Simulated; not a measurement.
Tetradymite Bi₂Se₃: LDA at its full settings (plane-wave cutoff 520 eV, 10×10×10 k mesh, Fermi–Dirac smearing 0.01 eV, scalar-relativistic PAW data made under PBE) and at cheaper ones, in a cell of 5 atoms with Γ-centred meshes.

| level and setting | lattice parameter a (Å) | lattice parameter c (Å) | bulk modulus B0 (GPa) |
|---|---|---|---|
| LDA | 4.104 | 27.918 | 42.4 |
| LDA (Γ point alone) | 5.070 | 16.158 | 65.4 |
| LDA (2×2×2 k mesh) | 4.466 | 21.354 | 72.2 |
| LDA (4×4×4 k mesh) | 4.111 | 27.737 | 44.1 |

Largest shifts from the full settings: lattice constant a +24 % (LDA (Γ point alone)), against a difference of -0.94 % of the full result from the reference 4.143 Å (measured, temperature not stated, no zero-point or thermal correction; as tabulated in Luo et al. (2012), arXiv:1308.1523); lattice parameter c -42 % (LDA (Γ point alone)), against a difference of -2.51 % of the full result from the reference 28.636 Å (measured, temperature not stated, not corrected to a static lattice; as tabulated in Luo et al. (2012), arXiv:1308.1523); bulk modulus +70 % (LDA (2×2×2 k mesh)).

The full settings aren't shown to be converged themselves.

Caveats: LDA has no dispersion term either, though it tends to give short spacings of layers, chains or molecules (LDA, LDA (Γ point alone), LDA (2×2×2 k mesh), LDA (4×4×4 k mesh)). The program's density-functional and Hartree–Fock values are scalar-relativistic unless marked +SOC, with PAW data made under PBE.

The cheaper k meshes were run on purpose. With the Γ point alone and the 2×2×2 mesh, the cell relaxes to a much shorter c and longer a. That is an artefact of too few k-points, not a property of LDA or of Bi₂Se₃, and the bulk moduli there belong to these distorted cells.

The program is a quantum-chemistry and plane-wave code.
